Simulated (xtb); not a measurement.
xtb input (GFN1-xTB):

```bash
xtb mol.xyz --gfn 1 --sp --chrg -1 --uhf 0
```
mol.xyz:
```
5

C     -0.52121597     0.09785177     0.02418323
O      0.77519218    -0.14553262    -0.03596714
H     -1.01292923     0.00621803     1.05553155
H     -0.86240922     1.14299440    -0.30004212
H     -1.19890323    -0.57206207    -0.61285166
```

Output:

```
-----------------------------------------------------------
     |                   =====================                   |
     |                           x T B                           |
     |                   =====================                   |
     |                         S. Grimme                         |
     |          Mulliken Center for Theoretical Chemistry        |
     |                    University of Bonn                     |
      -----------------------------------------------------------

   xtb is free software: you can redistribute it and/or modify it under
   the terms of the GNU Lesser General Public License as published by
   the Free Software Foundation, either version 3 of the License, or
   (at your option) any later version.

   xtb is distributed in the hope that it will be useful,
   but WITHOUT ANY WARRANTY; without even the implied warranty of
   MERCHANTABILITY or FITNESS FOR A PARTICULAR PURPOSE.  See the
   GNU Lesser General Public License for more details.

   Cite this work as:
   * C. Bannwarth, E. Caldeweyher, S. Ehlert, A. Hansen, P. Pracht,
     J. Seibert, S. Spicher, S. Grimme, WIREs Comput. Mol. Sci., 2020, 11,
     e01493. DOI: 10.1002/wcms.1493

   for GFN2-xTB:
   * C. Bannwarth, S. Ehlert and S. Grimme., J. Chem. Theory Comput., 2019,
     15, 1652-1671. DOI: 10.1021/acs.jctc.8b01176
   for GFN1-xTB:
   * S. Grimme, C. Bannwarth, P. Shushkov, J. Chem. Theory Comput., 2017,
     13, 1989-2009. DOI: 10.1021/acs.jctc.7b00118
   for GFN0-xTB:
   * P. Pracht, E. Caldeweyher, S. Ehlert, S. Grimme, ChemRxiv, 2019, preprint.
     DOI: 10.26434/chemrxiv.8326202.v1
   for GFN-FF:
   * S. Spicher and S. Grimme, Angew. Chem. Int. Ed., 2020, 59, 15665-15673.
     DOI: 10.1002/anie.202004239

   for ALPB and GBSA implicit solvation:
   * S. Ehlert, M. Stahn, S. Spicher, S. Grimme, J. Chem. Theory Comput.,
     2021, 17, 4250-4261. DOI: 10.1021/acs.jctc.1c00471

   for ddCOSMO and CPCM-X implicit solvation:
   * M. Stahn, S. Ehlert, S. Grimme, J. Phys. Chem. A,
     2023, XX, XXXX-XXXX. DOI: 10.1021/acs.jpca.3c04382

   for DFT-D4:
   * E. Caldeweyher, C. Bannwarth and S. Grimme, J. Chem. Phys., 2017,
     147, 034112. DOI: 10.1063/1.4993215
   * E. Caldeweyher, S. Ehlert, A. Hansen, H. Neugebauer, S. Spicher,
     C. Bannwarth and S. Grimme, J. Chem. Phys., 2019, 150, 154122.
     DOI: 10.1063/1.5090222
   * E. Caldeweyher, J.-M. Mewes, S. Ehlert and S. Grimme, Phys. Chem. Chem. Phys.
     2020, 22, 8499-8512. DOI: 10.1039/D0CP00502A

   for sTDA-xTB:
   * S. Grimme and C. Bannwarth, J. Chem. Phys., 2016, 145, 054103.
     DOI: 10.1063/1.4959605

   in the mass-spec context:
   * V. Asgeirsson, C. Bauer and S. Grimme, Chem. Sci., 2017, 8, 4879.
     DOI: 10.1039/c7sc00601b
   * J. Koopman and S. Grimme, ACS Omega 2019, 4, 12, 15120-15133.
     DOI: 10.1021/acsomega.9b02011

   for metadynamics refer to:
   * S. Grimme, J. Chem. Theory Comput., 2019, 155, 2847-2862
     DOI: 10.1021/acs.jctc.9b00143

   for SPH calculations refer to:
   * S. Spicher and S. Grimme, J. Chem. Theory Comput., 2021, 17, 1701-1714
     DOI: 10.1021/acs.jctc.0c01306

   for ONIOM refer to:
   * C. Plett, A. Katbashev, S. Ehlert, S. Grimme, M. Bursch,
     Phys. Chem. Chem. Phys., 2023, 25, 17860-17868. DOI: 10.1039/D3CP02178E

   for DIPRO refer to:
   * J. Kohn, N. Gildemeister, S. Grimme, D. Fazzi, A. Hansen,
     J. Chem. Phys., 2023, just accepted.

   for PTB refer to:
   * S. Grimme, M. Mueller, A. Hansen, J. Chem. Phys., 2023, 158, 124111.
     DOI: 10.1063/5.0137838

   with help from (in alphabetical order)
   P. Atkinson, C. Bannwarth, F. Bohle, G. Brandenburg, E. Caldeweyher
   M. Checinski, S. Dohm, S. Ehlert, S. Ehrlich, I. Gerasimov, C. Hölzer
   A. Katbashev, J. Kohn, J. Koopman, C. Lavigne, S. Lehtola, F. März, M. Müller,
   F. Musil, H. Neugebauer, J. Pisarek, C. Plett, P. Pracht, F. Pultar,
   J. Seibert, P. Shushkov, S. Spicher, M. Stahn, M. Steiner, T. Strunk,
   J. Stückrath, T. Rose, and J. Unsleber

   ID    Z sym.   atoms
    1    6 C      1
    2    8 O      2
    3    1 H      3-5

           -------------------------------------------------
          |                Calculation Setup                |
           -------------------------------------------------

           -------------------------------------------------
          |                 G F N 1 - x T B                 |
           -------------------------------------------------

        Reference                      10.1021/acs.jctc.7b00118
      * Hamiltonian:
        H0-scaling (s, p, d)           1.850000    2.250000    2.000000
        zeta-weighting                 0.000000
      * Dispersion:
        s8                             2.400000
        a1                             0.630000
        a2                             5.000000
        s9                             0.000000
      * Repulsion:
        kExp                           1.500000
        rExp                           1.000000
      * Coulomb:
        alpha                          2.000000
        third order                    atomic
        anisotropic                    false
      * Halogen bond correction:
        rad-scale                      1.300000
        damping                        0.440000

          ...................................................
          :                      SETUP                      :
          :.................................................:
          :  # basis functions                  14          :
          :  # atomic orbitals                  14          :
          :  # shells                           10          :
          :  # electrons                        14          :
          :  # halogen bonds                     0          :
          :  max. iterations                   250          :
          :  Hamiltonian                  GFN1-xTB          :
          :  restarted?                      false          :
          :  GBSA solvation                  false          :
          :  PC potential                    false          :
          :  electronic temp.          300.0000000     K    :
          :  accuracy                    1.0000000          :
          :  -> integral cutoff          0.2500000E+02      :
          :  -> integral neglect         0.1000000E-07      :
          :  -> SCF convergence          0.1000000E-05 Eh   :
          :  -> wf. convergence          0.2000000E-04 e    :
          :  Broyden damping             0.4000000          :
          :  net charge                         -1          :
          :  unpaired electrons                  0          :
          ...................................................

 iter      E             dE          RMSdq      gap      omega  full diag
   1     -8.5898767 -0.858988E+01  0.748E+00    6.89       0.0  T
   2     -8.6372373 -0.473606E-01  0.427E+00    5.94       1.0  T
   3     -8.6381752 -0.937872E-03  0.150E+00    5.61       1.0  T
   4     -8.6388194 -0.644215E-03  0.394E-01    5.83       1.0  T
   5     -8.6393179 -0.498493E-03  0.227E-02    5.75       2.0  T
   6     -8.6393194 -0.152432E-05  0.530E-03    5.75       8.4  T
   7     -8.6393195 -0.875688E-07  0.133E-04    5.75     337.2  T
   8     -8.6393195  0.953371E-11  0.129E-04    5.75     347.8  T

   *** convergence criteria satisfied after 8 iterations ***

         #    Occupation            Energy/Eh            Energy/eV
      -------------------------------------------------------------
         1        2.0000           -0.4126650             -11.2292
         2        2.0000           -0.3501844              -9.5290
         3        2.0000           -0.2708731              -7.3708
         4        2.0000           -0.2708731              -7.3708
         5        2.0000           -0.2075892              -5.6488
         6        2.0000           -0.0968796              -2.6362
         7        2.0000           -0.0968796              -2.6362 (HOMO)
         8                          0.1143243               3.1109 (LUMO)
         9                          0.1763081               4.7976
        10                          0.1763081               4.7976
        11                          0.4357461              11.8573
        12                          0.4357461              11.8573
       ...                                ...                  ...
        14                          0.6515264              17.7289
      -------------------------------------------------------------
                  HL-Gap            0.2112039 Eh            5.7472 eV
             Fermi-level            0.0087224 Eh            0.2373 eV

 SCC (total)                   0 d,  0 h,  0 min,  0.008 sec
 SCC setup                      ...        0 min,  0.000 sec (  5.299%)
 Dispersion                     ...        0 min,  0.000 sec (  2.176%)
 classical contributions        ...        0 min,  0.000 sec (  1.264%)
 integral evaluation            ...        0 min,  0.001 sec ( 14.948%)
 iterations                     ...        0 min,  0.004 sec ( 47.126%)
 molecular gradient             ...        0 min,  0.002 sec ( 22.367%)
 printout                       ...        0 min,  0.000 sec (  5.879%)

         :::::::::::::::::::::::::::::::::::::::::::::::::::::
         ::                     SUMMARY                     ::
         :::::::::::::::::::::::::::::::::::::::::::::::::::::
         :: total energy              -8.591316709577 Eh    ::
         :: gradient norm              0.017373708737 Eh/a0 ::
         :: HOMO-LUMO gap              5.747151431479 eV    ::
         ::.................................................::
         :: SCC energy                -8.639319487108 Eh    ::
         :: -> electrostatic           0.247673829292 Eh    ::
         :: repulsion energy           0.048565141407 Eh    ::
         :: dispersion energy         -0.000562363876 Eh    ::
         :: halogen bond corr.         0.000000000000 Eh    ::
         :: add. restraining           0.000000000000 Eh    ::
         :: total charge              -1.000000000000 e     ::
         :::::::::::::::::::::::::::::::::::::::::::::::::::::

           -------------------------------------------------
          |                Property Printout                |
           -------------------------------------------------

    * Orbital Energies and Occupations

         #    Occupation            Energy/Eh            Energy/eV
      -------------------------------------------------------------
         1        2.0000           -0.4126650             -11.2292
         2        2.0000           -0.3501844              -9.5290
         3        2.0000           -0.2708731              -7.3708
         4        2.0000           -0.2708731              -7.3708
         5        2.0000           -0.2075892              -5.6488
         6        2.0000           -0.0968796              -2.6362
         7        2.0000           -0.0968796              -2.6362 (HOMO)
         8                          0.1143243               3.1109 (LUMO)
         9                          0.1763081               4.7976
        10                          0.1763081               4.7976
        11                          0.4357461              11.8573
        12                          0.4357461              11.8573
        13                          0.5878225              15.9955
        14                          0.6515264              17.7289
      -------------------------------------------------------------
                  HL-Gap            0.2112039 Eh            5.7472 eV
             Fermi-level            0.0087224 Eh            0.2373 eV

  Mulliken/CM5 charges         n(s)   n(p)   n(d)
     1C     0.25950  0.16258   0.936  2.804  0.000
     2O    -0.88459 -0.94222   1.746  5.138  0.000
     3H    -0.12497 -0.07345   1.125  0.000  0.000
Note: The following floating-point exceptions are signalling: IEEE_DENORMAL
normal termination of xtb
     4H    -0.12497 -0.07345   1.125  0.000  0.000
     5H    -0.12497 -0.07345   1.125  0.000  0.000

Wiberg/Mayer (AO) data.
largest (>0.10) Wiberg bond orders for each atom

 ---------------------------------------------------------------------------
     #   Z sym  total        # sym  WBO       # sym  WBO       # sym  WBO
 ---------------------------------------------------------------------------
     1   6 C    3.978 --     2 O    1.159     5 H    0.940     4 H    0.940
                             3 H    0.940
     2   8 O    1.367 --     1 C    1.159
     3   1 H    1.030 --     1 C    0.940
     4   1 H    1.030 --     1 C    0.940
     5   1 H    1.030 --     1 C    0.940
 ---------------------------------------------------------------------------

Topologies differ in total number of bonds
Writing topology from bond orders to xtbtopo.mol

 dipole moment from electron density (au)
     X       Y       Z
  -1.3202   0.2478   0.0613  total (Debye):    3.418

           -------------------------------------------------
          | TOTAL ENERGY               -8.591316709577 Eh   |
          | GRADIENT NORM               0.017373708737 Eh/α |
          | HOMO-LUMO GAP               5.747151431479 eV   |
           -------------------------------------------------

------------------------------------------------------------------------
------------------------------------------------------------------------
 total:
 SCF:
```
